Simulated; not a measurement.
**AlPH₂ (triplet): PBE, BLYP, r2SCAN, B97M-V, PBE0, B3LYP over vertical spin and charge gaps, def2-QZVPP**

Aim: run AlPH₂ (triplet) with these functionals over vertical spin and charge gaps, and hold them against the top wave-function level at the same points.

Method: def2-QZVPP, all electrons in the functionals; program: unnamed code, Gaussian basis.

To be run: PBE, BLYP, r2SCAN, B97M-V, PBE0, B3LYP, at charge 0, triplet; charge 0, singlet; charge 0, quintet; charge 1, doublet; charge 1, quartet.

2 further runs of the same task are left out: 2 set aside as unsound or not needed.

### 1 The geometry

The geometry is a PBE0/def2-TZVP stationary point (not a proven minimum).

4 atoms, charge 0, spin multiplicity 3.

Atoms are counted from 1 here; the program's logs count them from 0.

Bond lengths: Al1–P2 2.334 Å, Al1–H3 1.588 Å, Al1–H4 1.588 Å. Angles: P2–Al1–H3 119.7°, P2–Al1–H4 119.7°, H3–Al1–H4 120.5°.

As a file:

```xyz
4

Al    0.0000    0.0000    1.1792
P     0.0000    0.0000   -1.1552
H     0.0000    1.3785    1.9666
H     0.0000   -1.3785    1.9666
```

No dispersion term is added; B97M-V holds VV10 nonlocal correlation. B3LYP takes the VWN-RPA correlation.

The geometry shown and the zero of energy belong to the point charge 0, triplet. The yardstick, UCCSD(T), and other wave-function levels (R restricted, U unrestricted, valence and pair active spaces) come from earlier runs.

### 2 PBE, charge 0, triplet

in.yaml reads:

```yaml
crystal:
  periodic: [false, false, false]
  atoms:
    - {symbol: Al, position_ang: [0.000000, 0.000000, 1.179176]}
    - {symbol: P, position_ang: [0.000000, 0.000000, -1.155185]}
    - {symbol: H, position_ang: [0.000000, 1.378539, 1.966597]}
    - {symbol: H, position_ang: [0.000000, -1.378539, 1.966597]}
basis:
  gaussian: {orbitals: "def2-QZVPP.json"}
magnetization: {spin_polarized: true, initial_magnetization: 2}
hamiltonian: {xc: {name: PBE}}
output: {orbitals: {seedname: orbitals}}
```

Run with:

```sh
$ dft run in.yaml --threads 1 --pin off --events-out ev --progress --plain --max-ram 2393MiB
```

The program printed, shortened:

```text
Functional definition: PBE
  name "PBE"
  cite "Perdew, Burke & Ernzerhof, Phys. Rev. Lett. 77, 3865 (1996) doi:10.1103/PhysRevLett.77.3865"
  parent pbe
[...]
820 factors; their error is unknown
[...]
mean field -15908.93972485 eV, -584.6427514214 hartree, gradient 4.4e-5 eV, S^2 2.005545; 0 other end points of the search recorded, 0 dependent functions left out
reference -15908.93977168 eV, -584.6427531427 hartree; 16, 14 occupied and 184, 186 virtual orbitals, 820 factors
Total energy: -15908.93977168 eV, -584.6427531427 hartree
```

Wall time 3.9 s (1 thread of Arm Neoverse V2, shared host).

From the report: ⟨S²⟩ of the determinant 2.006 (pure triplet: 2.00).

### 3 PBE, charge 0, singlet

in.yaml, as its differences from that of step 2:

```diff
@@ -9,3 +9,3 @@
   gaussian: {orbitals: "def2-QZVPP.json"}
-magnetization: {spin_polarized: true, initial_magnetization: 2}
+magnetization: {spin_polarized: true, initial_magnetization: 0}
 hamiltonian: {xc: {name: PBE}}
```

Same command.

The program printed, shortened:

```text
Functional definition: PBE
  name "PBE"
  cite "Perdew, Burke & Ernzerhof, Phys. Rev. Lett. 77, 3865 (1996) doi:10.1103/PhysRevLett.77.3865"
  parent pbe
[...]
820 factors; their error is unknown
[...]
mean field -15908.68847393 eV, -584.6335181204 hartree, gradient 6.3e-6 eV, S^2 0.967480; 16 other end points of the search recorded, 0 dependent functions left out
reference -15908.68851977 eV, -584.6335198053 hartree; 15, 15 occupied and 185, 185 virtual orbitals, 820 factors
Total energy: -15908.68851977 eV, -584.6335198053 hartree
```

Wall time 43 s (1 thread of Arm Neoverse V2, shared host); peak memory 0.49 GiB.

From the report: ⟨S²⟩ of the determinant 0.967 (pure singlet: 0.00). The determinant is far from a pure spin state, so its energy mixes those of several spin states (harmless only where they are near-degenerate, as at dissociation).

From charge 0, triplet: +24.2 kJ/mol.

### 4 PBE, charge 0, quintet

in.yaml, as its differences from that of step 3:

```diff
@@ -9,3 +9,3 @@
   gaussian: {orbitals: "def2-QZVPP.json"}
-magnetization: {spin_polarized: true, initial_magnetization: 0}
+magnetization: {spin_polarized: true, initial_magnetization: 4}
 hamiltonian: {xc: {name: PBE}}
```

Launched as before.

The program printed, shortened:

```text
Functional definition: PBE
  name "PBE"
  cite "Perdew, Burke & Ernzerhof, Phys. Rev. Lett. 77, 3865 (1996) doi:10.1103/PhysRevLett.77.3865"
  parent pbe
[...]
820 factors; their error is unknown
[...]
mean field -15905.21627683 eV, -584.5059172308 hartree, gradient 1.2e-5 eV, S^2 6.003319; 10 other end points of the search recorded, 0 dependent functions left out
reference -15905.21633059 eV, -584.5059192065 hartree; 17, 13 occupied and 183, 187 virtual orbitals, 820 factors
Total energy: -15905.21633059 eV, -584.5059192065 hartree
```

Wall time 21 s (1 thread of Arm Neoverse V2, shared host); peak memory 0.43 GiB.

From the report: ⟨S²⟩ of the determinant 6.003 (pure quintet: 6.00).

From charge 0, triplet: +359.3 kJ/mol.

### 5 PBE, charge 1, doublet

in.yaml, as its differences from that of step 4:

```diff
@@ -9,3 +9,4 @@
   gaussian: {orbitals: "def2-QZVPP.json"}
-magnetization: {spin_polarized: true, initial_magnetization: 4}
+total_charge: 1
+magnetization: {spin_polarized: true, initial_magnetization: 1}
 hamiltonian: {xc: {name: PBE}}
```

The command is unchanged.

The program printed, shortened:

```text
Functional definition: PBE
  name "PBE"
  cite "Perdew, Burke & Ernzerhof, Phys. Rev. Lett. 77, 3865 (1996) doi:10.1103/PhysRevLett.77.3865"
  parent pbe
[...]
820 factors; their error is unknown
[...]
mean field -15899.71549214 eV, -584.3037671220 hartree, gradient 1.3e-5 eV, S^2 1.104105; 17 other end points of the search recorded, 0 dependent functions left out
reference -15899.71553629 eV, -584.3037687444 hartree; 15, 14 occupied and 185, 186 virtual orbitals, 820 factors
Total energy: -15899.71553629 eV, -584.3037687444 hartree
```

Wall time 42 s (1 thread of Arm Neoverse V2, shared host); peak memory 0.49 GiB.

From the report: ⟨S²⟩ of the determinant 1.104 (pure doublet: 0.75).

From charge 0, triplet: +890.0 kJ/mol.

### 6 PBE, charge 1, quartet

in.yaml, as its differences from that of step 5:

```diff
@@ -10,3 +10,3 @@
 total_charge: 1
-magnetization: {spin_polarized: true, initial_magnetization: 1}
+magnetization: {spin_polarized: true, initial_magnetization: 3}
 hamiltonian: {xc: {name: PBE}}
```

Launched as before.

The program printed, shortened:

```text
Functional definition: PBE
  name "PBE"
  cite "Perdew, Burke & Ernzerhof, Phys. Rev. Lett. 77, 3865 (1996) doi:10.1103/PhysRevLett.77.3865"
  parent pbe
[...]
820 factors; their error is unknown
[...]
mean field -15899.66701316 eV, -584.3019855521 hartree, gradient 3.5e-5 eV, S^2 3.752536; 4 other end points of the search recorded, 0 dependent functions left out
reference -15899.66705902 eV, -584.3019872377 hartree; 16, 13 occupied and 184, 187 virtual orbitals, 820 factors
Total energy: -15899.66705902 eV, -584.3019872377 hartree
```

Run time: 8.5 s. Hardware: 1 thread of Arm Neoverse V2, shared host; peak memory 0.37 GiB.

From the report: ⟨S²⟩ of the determinant 3.753 (pure quartet: 3.75).

From charge 0, triplet: +894.7 kJ/mol.

### 7 BLYP, charge 0, triplet

in.yaml, as its differences from that of step 6:

```diff
@@ -9,5 +9,3 @@
   gaussian: {orbitals: "def2-QZVPP.json"}
-total_charge: 1
-magnetization: {spin_polarized: true, initial_magnetization: 3}
-hamiltonian: {xc: {name: PBE}}
-output: {orbitals: {seedname: orbitals}}
+magnetization: {spin_polarized: true, initial_magnetization: 2}
+hamiltonian: {xc: {name: BLYP}}
```

Same command.

The program printed, shortened:

```text
Functional definition: BLYP
  name "BLYP"
  cite "Becke, Phys. Rev. A 38, 3098 (1988) doi:10.1103/PhysRevA.38.3098"
  cite "Lee, Yang & Parr, Phys. Rev. B 37, 785 (1988) doi:10.1103/PhysRevB.37.785"
[...]
820 factors; their error is unknown
[...]
mean field -15917.24045910 eV, -584.9477977788 hartree, gradient 4.6e-5 eV, S^2 2.004162; 3 other end points of the search recorded, 0 dependent functions left out
reference -15917.24077445 eV, -584.9478093679 hartree; 16, 14 occupied and 184, 186 virtual orbitals, 820 factors
Total energy: -15917.24077445 eV, -584.9478093679 hartree
```

Run time: 9.5 s. Hardware: 1 thread of Arm Neoverse V2, shared host; peak memory 0.38 GiB.

From the report: ⟨S²⟩ of the determinant 2.004 (pure triplet: 2.00).

### 8 BLYP, charge 0, singlet

in.yaml, as its differences from that of step 7:

```diff
@@ -9,3 +9,3 @@
   gaussian: {orbitals: "def2-QZVPP.json"}
-magnetization: {spin_polarized: true, initial_magnetization: 2}
+magnetization: {spin_polarized: true, initial_magnetization: 0}
 hamiltonian: {xc: {name: BLYP}}
```

The command is unchanged.

The program printed, shortened:

```text
Functional definition: BLYP
  name "BLYP"
  cite "Becke, Phys. Rev. A 38, 3098 (1988) doi:10.1103/PhysRevA.38.3098"
  cite "Lee, Yang & Parr, Phys. Rev. B 37, 785 (1988) doi:10.1103/PhysRevB.37.785"
[...]
820 factors; their error is unknown
[...]
mean field -15917.05403433 eV, -584.9409467948 hartree, gradient 7.9e-6 eV, S^2 0.958058; 16 other end points of the search recorded, 0 dependent functions left out
reference -15917.05434876 eV, -584.9409583500 hartree; 15, 15 occupied and 185, 185 virtual orbitals, 820 factors
Total energy: -15917.05434876 eV, -584.9409583500 hartree
```

It took 47 s on 1 thread of Arm Neoverse V2, shared host; peak memory 0.5 GiB.

From the report: ⟨S²⟩ of the determinant 0.958 (pure singlet: 0.00). The determinant is far from a pure spin state, so its energy mixes those of several spin states (harmless only where they are near-degenerate, as at dissociation).

From charge 0, triplet: +18.0 kJ/mol.

### 9 BLYP, charge 0, quintet

in.yaml, as its differences from that of step 8:

```diff
@@ -9,3 +9,3 @@
   gaussian: {orbitals: "def2-QZVPP.json"}
-magnetization: {spin_polarized: true, initial_magnetization: 0}
+magnetization: {spin_polarized: true, initial_magnetization: 4}
 hamiltonian: {xc: {name: BLYP}}
```

Same command.

The program printed, shortened:

```text
Functional definition: BLYP
  name "BLYP"
  cite "Becke, Phys. Rev. A 38, 3098 (1988) doi:10.1103/PhysRevA.38.3098"
  cite "Lee, Yang & Parr, Phys. Rev. B 37, 785 (1988) doi:10.1103/PhysRevB.37.785"
[...]
820 factors; their error is unknown
[...]
mean field -15913.33173229 eV, -584.8041547181 hartree, gradient 3.2e-5 eV, S^2 6.002993; 11 other end points of the search recorded, 0 dependent functions left out
reference -15913.33205781 eV, -584.8041666805 hartree; 17, 13 occupied and 183, 187 virtual orbitals, 820 factors
Total energy: -15913.33205781 eV, -584.8041666805 hartree
```

Run time: 26 s. Hardware: 1 thread of Arm Neoverse V2, shared host; peak memory 0.44 GiB.

From the report: ⟨S²⟩ of the determinant 6.003 (pure quintet: 6.00).

From charge 0, triplet: +377.1 kJ/mol.

### 10 BLYP, charge 1, doublet

in.yaml, as its differences from that of step 9:

```diff
@@ -9,3 +9,4 @@
   gaussian: {orbitals: "def2-QZVPP.json"}
-magnetization: {spin_polarized: true, initial_magnetization: 4}
+total_charge: 1
+magnetization: {spin_polarized: true, initial_magnetization: 1}
 hamiltonian: {xc: {name: BLYP}}
```

The command is unchanged.

The program printed, shortened:

```text
Functional definition: BLYP
  name "BLYP"
  cite "Becke, Phys. Rev. A 38, 3098 (1988) doi:10.1103/PhysRevA.38.3098"
  cite "Lee, Yang & Parr, Phys. Rev. B 37, 785 (1988) doi:10.1103/PhysRevB.37.785"
[...]
820 factors; their error is unknown
[...]
mean field -15908.23714862 eV, -584.6169322213 hartree, gradient 2.3e-5 eV, S^2 1.032445; 17 other end points of the search recorded, 0 dependent functions left out
reference -15908.23746108 eV, -584.6169437040 hartree; 15, 14 occupied and 185, 186 virtual orbitals, 820 factors
Total energy: -15908.23746108 eV, -584.6169437040 hartree
```

Run time: 55 s. Hardware: 1 thread of Arm Neoverse V2, shared host; peak memory 0.5 GiB.

From the report: ⟨S²⟩ of the determinant 1.032 (pure doublet: 0.75).

From charge 0, triplet: +868.7 kJ/mol.

### 11 BLYP, charge 1, quartet

in.yaml, as its differences from that of step 10:

```diff
@@ -10,3 +10,3 @@
 total_charge: 1
-magnetization: {spin_polarized: true, initial_magnetization: 1}
+magnetization: {spin_polarized: true, initial_magnetization: 3}
 hamiltonian: {xc: {name: BLYP}}
```

Same command.

The program printed, shortened:

```text
Functional definition: BLYP
  name "BLYP"
  cite "Becke, Phys. Rev. A 38, 3098 (1988) doi:10.1103/PhysRevA.38.3098"
  cite "Lee, Yang & Parr, Phys. Rev. B 37, 785 (1988) doi:10.1103/PhysRevB.37.785"
[...]
820 factors; their error is unknown
[...]
mean field -15908.05436525 eV, -584.6102150563 hartree, gradient 8.3e-6 eV, S^2 3.753049; 4 other end points of the search recorded, 0 dependent functions left out
reference -15908.05467942 eV, -584.6102266019 hartree; 16, 13 occupied and 184, 187 virtual orbitals, 820 factors
Total energy: -15908.05467942 eV, -584.6102266019 hartree
```

Run time: 10 s. Hardware: 1 thread of Arm Neoverse V2, shared host; peak memory 0.37 GiB.

From the report: ⟨S²⟩ of the determinant 3.753 (pure quartet: 3.75).

From charge 0, triplet: +886.3 kJ/mol.

### 12 r2SCAN, charge 0, triplet

in.yaml, as its differences from that of step 11:

```diff
@@ -9,4 +9,3 @@
   gaussian: {orbitals: "def2-QZVPP.json"}
-total_charge: 1
-magnetization: {spin_polarized: true, initial_magnetization: 3}
-hamiltonian: {xc: {name: BLYP}}
+magnetization: {spin_polarized: true, initial_magnetization: 2}
+hamiltonian: {xc: {name: r2SCAN}}
```

The command is unchanged.

The program printed, shortened:

```text
Functional definition: r2SCAN
  name "r2SCAN"
  cite "Furness, Kaplan, Ning, Perdew & Sun, J. Phys. Chem. Lett. 11, 8208 (2020) doi:10.1021/acs.jpclett.0c02405"
  cite "Furness, Kaplan, Ning, Perdew & Sun, J. Phys. Chem. Lett. 11, 9248 (2020) doi:10.1021/acs.jpclett.0c03077"
  parent r2scan
[...]
820 factors; their error is unknown
[...]
mean field -15915.61336300 eV, -584.8880030999 hartree, gradient 3.9e-5 eV, S^2 2.010614; 1 other end points of the search recorded, 0 dependent functions left out
reference -15915.61338134 eV, -584.8880037741 hartree; 16, 14 occupied and 184, 186 virtual orbitals, 820 factors
Total energy: -15915.61338134 eV, -584.8880037741 hartree
```

Wall time 9.5 s (1 thread of Arm Neoverse V2, shared host); peak memory 0.27 GiB.

From the report: ⟨S²⟩ of the determinant 2.011 (pure triplet: 2.00).

### 13 r2SCAN, charge 0, singlet

in.yaml, as its differences from that of step 12:

```diff
@@ -9,3 +9,3 @@
   gaussian: {orbitals: "def2-QZVPP.json"}
-magnetization: {spin_polarized: true, initial_magnetization: 2}
+magnetization: {spin_polarized: true, initial_magnetization: 0}
 hamiltonian: {xc: {name: r2SCAN}}
```

Same command.

The program printed, shortened:

```text
Functional definition: r2SCAN
  name "r2SCAN"
  cite "Furness, Kaplan, Ning, Perdew & Sun, J. Phys. Chem. Lett. 11, 8208 (2020) doi:10.1021/acs.jpclett.0c02405"
  cite "Furness, Kaplan, Ning, Perdew & Sun, J. Phys. Chem. Lett. 11, 9248 (2020) doi:10.1021/acs.jpclett.0c03077"
  parent r2scan
[...]
820 factors; their error is unknown
[...]
mean field -15915.40701995 eV, -584.8804201328 hartree, gradient 5.1e-6 eV, S^2 0.996304; 14 other end points of the search recorded, 0 dependent functions left out
reference -15915.40703832 eV, -584.8804208080 hartree; 15, 15 occupied and 185, 185 virtual orbitals, 820 factors
Total energy: -15915.40703832 eV, -584.8804208080 hartree
```

Run time: 80 s. Hardware: 1 thread of Arm Neoverse V2, shared host; peak memory 0.54 GiB.

From the report: ⟨S²⟩ of the determinant 0.996 (pure singlet: 0.00). The determinant is far from a pure spin state, so its energy mixes those of several spin states (harmless only where they are near-degenerate, as at dissociation).

From charge 0, triplet: +19.9 kJ/mol.

### 14 r2SCAN, charge 0, quintet

in.yaml, as its differences from that of step 13:

```diff
@@ -9,3 +9,3 @@
   gaussian: {orbitals: "def2-QZVPP.json"}
-magnetization: {spin_polarized: true, initial_magnetization: 0}
+magnetization: {spin_polarized: true, initial_magnetization: 4}
 hamiltonian: {xc: {name: r2SCAN}}
```

Launched as before.

The program printed, shortened:

```text
Functional definition: r2SCAN
  name "r2SCAN"
  cite "Furness, Kaplan, Ning, Perdew & Sun, J. Phys. Chem. Lett. 11, 8208 (2020) doi:10.1021/acs.jpclett.0c02405"
  cite "Furness, Kaplan, Ning, Perdew & Sun, J. Phys. Chem. Lett. 11, 9248 (2020) doi:10.1021/acs.jpclett.0c03077"
  parent r2scan
[...]
820 factors; their error is unknown
[...]
mean field -15911.86444513 eV, -584.7502329095 hartree, gradient 1.1e-5 eV, S^2 6.007427; 7 other end points of the search recorded, 0 dependent functions left out
reference -15911.86447047 eV, -584.7502338405 hartree; 17, 13 occupied and 183, 187 virtual orbitals, 820 factors
Total energy: -15911.86447047 eV, -584.7502338405 hartree
```

Run time: 33 s. Hardware: 1 thread of Arm Neoverse V2, shared host; peak memory 0.46 GiB.

From the report: ⟨S²⟩ of the determinant 6.007 (pure quintet: 6.00).

From charge 0, triplet: +361.7 kJ/mol.

### 15 r2SCAN, charge 1, doublet

in.yaml, as its differences from that of step 14:

```diff
@@ -9,3 +9,4 @@
   gaussian: {orbitals: "def2-QZVPP.json"}
-magnetization: {spin_polarized: true, initial_magnetization: 4}
+total_charge: 1
+magnetization: {spin_polarized: true, initial_magnetization: 1}
 hamiltonian: {xc: {name: r2SCAN}}
```

Same command.

The program printed, shortened:

```text
Functional definition: r2SCAN
  name "r2SCAN"
  cite "Furness, Kaplan, Ning, Perdew & Sun, J. Phys. Chem. Lett. 11, 8208 (2020) doi:10.1021/acs.jpclett.0c02405"
  cite "Furness, Kaplan, Ning, Perdew & Sun, J. Phys. Chem. Lett. 11, 9248 (2020) doi:10.1021/acs.jpclett.0c03077"
  parent r2scan
[...]
820 factors; their error is unknown
[...]
mean field -15906.25137916 eV, -584.5439565397 hartree, gradient 6.8e-6 eV, S^2 1.372210; 13 other end points of the search recorded, 0 dependent functions left out
reference -15906.25139593 eV, -584.5439571558 hartree; 15, 14 occupied and 185, 186 virtual orbitals, 820 factors
Total energy: -15906.25139593 eV, -584.5439571558 hartree
```

Run time: 1.7 min. Hardware: 1 thread of Arm Neoverse V2, shared host; peak memory 0.54 GiB.

From the report: ⟨S²⟩ of the determinant 1.372 (pure doublet: 0.75). The determinant is far from a pure spin state, so its energy mixes those of several spin states (harmless only where they are near-degenerate, as at dissociation).

From charge 0, triplet: +903.3 kJ/mol.

### 16 r2SCAN, charge 1, quartet

in.yaml, as its differences from that of step 15:

```diff
@@ -10,3 +10,3 @@
 total_charge: 1
-magnetization: {spin_polarized: true, initial_magnetization: 1}
+magnetization: {spin_polarized: true, initial_magnetization: 3}
 hamiltonian: {xc: {name: r2SCAN}}
```

Launched as before.

The program printed, shortened:

```text
Functional definition: r2SCAN
  name "r2SCAN"
  cite "Furness, Kaplan, Ning, Perdew & Sun, J. Phys. Chem. Lett. 11, 8208 (2020) doi:10.1021/acs.jpclett.0c02405"
  cite "Furness, Kaplan, Ning, Perdew & Sun, J. Phys. Chem. Lett. 11, 9248 (2020) doi:10.1021/acs.jpclett.0c03077"
  parent r2scan
[...]
820 factors; their error is unknown
[...]
mean field -15906.29846972 eV, -584.5456870860 hartree, gradient 5.4e-5 eV, S^2 3.755381; 4 other end points of the search recorded, 0 dependent functions left out
reference -15906.29848694 eV, -584.5456877185 hartree; 16, 13 occupied and 184, 187 virtual orbitals, 820 factors
Total energy: -15906.29848694 eV, -584.5456877185 hartree
```

It took 19 s on 1 thread of Arm Neoverse V2, shared host; peak memory 0.42 GiB.

From the report: ⟨S²⟩ of the determinant 3.755 (pure quartet: 3.75).

From charge 0, triplet: +898.8 kJ/mol.

### 17 B97M-V, charge 0, triplet

in.yaml, as its differences from that of step 16:

```diff
@@ -9,4 +9,3 @@
   gaussian: {orbitals: "def2-QZVPP.json"}
-total_charge: 1
-magnetization: {spin_polarized: true, initial_magnetization: 3}
-hamiltonian: {xc: {name: r2SCAN}}
+magnetization: {spin_polarized: true, initial_magnetization: 2}
+hamiltonian: {xc: {name: B97M-V}}
```

Launched as before.

The program printed, shortened:

```text
Functional definition: B97M-V
  name "B97M-V"
  cite "Mardirossian & Head-Gordon, J. Chem. Phys. 142, 074111 (2015) doi:10.1063/1.4907719"
  cite "Becke, J. Chem. Phys. 107, 8554 (1997) doi:10.1063/1.475007"
  cite "Vydrov & Van Voorhis, J. Chem. Phys. 133, 244103 (2010) doi:10.1063/1.3521275"
  # Of w^i u^j: cxij and so on, Table III.
[...]
  gx(w, u) = cx00 + cx01*u + cx02*u^2 + (cx10 + cx11*u)*w
[...]
  gos(w, u) = cos00 + cos01*u + cos03*u^3 + cos10*w + cos32*w^3*u^2
[...]
      + integral(e_c_pw_mod_opposite_spin*gos(b97_w_opposite, b97_u_opposite)) + vv10(b, c)
820 factors; their error is unknown
[...]
mean field -15913.28275642 eV, -584.8023548879 hartree, gradient 6.3e-5 eV, S^2 2.007541; 0 other end points of the search recorded, 0 dependent functions left out
reference -15913.28282286 eV, -584.8023573295 hartree; 16, 14 occupied and 184, 186 virtual orbitals, 820 factors
Total energy: -15913.28282286 eV, -584.8023573295 hartree
```

Run time: 13 s. Hardware: 1 thread of Arm Neoverse V2, shared host; peak memory 0.33 GiB.

From the report: ⟨S²⟩ of the determinant 2.008 (pure triplet: 2.00).

### 18 B97M-V, charge 0, singlet

in.yaml, as its differences from that of step 17:

```diff
@@ -9,3 +9,3 @@
   gaussian: {orbitals: "def2-QZVPP.json"}
-magnetization: {spin_polarized: true, initial_magnetization: 2}
+magnetization: {spin_polarized: true, initial_magnetization: 0}
 hamiltonian: {xc: {name: B97M-V}}
```

The command is unchanged.

The program printed, shortened:

```text
Functional definition: B97M-V
  name "B97M-V"
  cite "Mardirossian & Head-Gordon, J. Chem. Phys. 142, 074111 (2015) doi:10.1063/1.4907719"
  cite "Becke, J. Chem. Phys. 107, 8554 (1997) doi:10.1063/1.475007"
  cite "Vydrov & Van Voorhis, J. Chem. Phys. 133, 244103 (2010) doi:10.1063/1.3521275"
  # Of w^i u^j: cxij and so on, Table III.
[...]
  gx(w, u) = cx00 + cx01*u + cx02*u^2 + (cx10 + cx11*u)*w
[...]
  gos(w, u) = cos00 + cos01*u + cos03*u^3 + cos10*w + cos32*w^3*u^2
[...]
      + integral(e_c_pw_mod_opposite_spin*gos(b97_w_opposite, b97_u_opposite)) + vv10(b, c)
820 factors; their error is unknown
[...]
mean field -15912.98089513 eV, -584.7912616901 hartree, gradient 9.7e-7 eV, S^2 0.955631; 16 other end points of the search recorded, 0 dependent functions left out
reference -15912.98096076 eV, -584.7912641021 hartree; 15, 15 occupied and 185, 185 virtual orbitals, 820 factors
Total energy: -15912.98096076 eV, -584.7912641021 hartree
```

Run time: 2.1 min. Hardware: 1 thread of Arm Neoverse V2, shared host; peak memory 0.63 GiB.

From the report: ⟨S²⟩ of the determinant 0.956 (pure singlet: 0.00). The determinant is far from a pure spin state, so its energy mixes those of several spin states (harmless only where they are near-degenerate, as at dissociation).

From charge 0, triplet: +29.1 kJ/mol.

(Continued in part 2 of 2.)
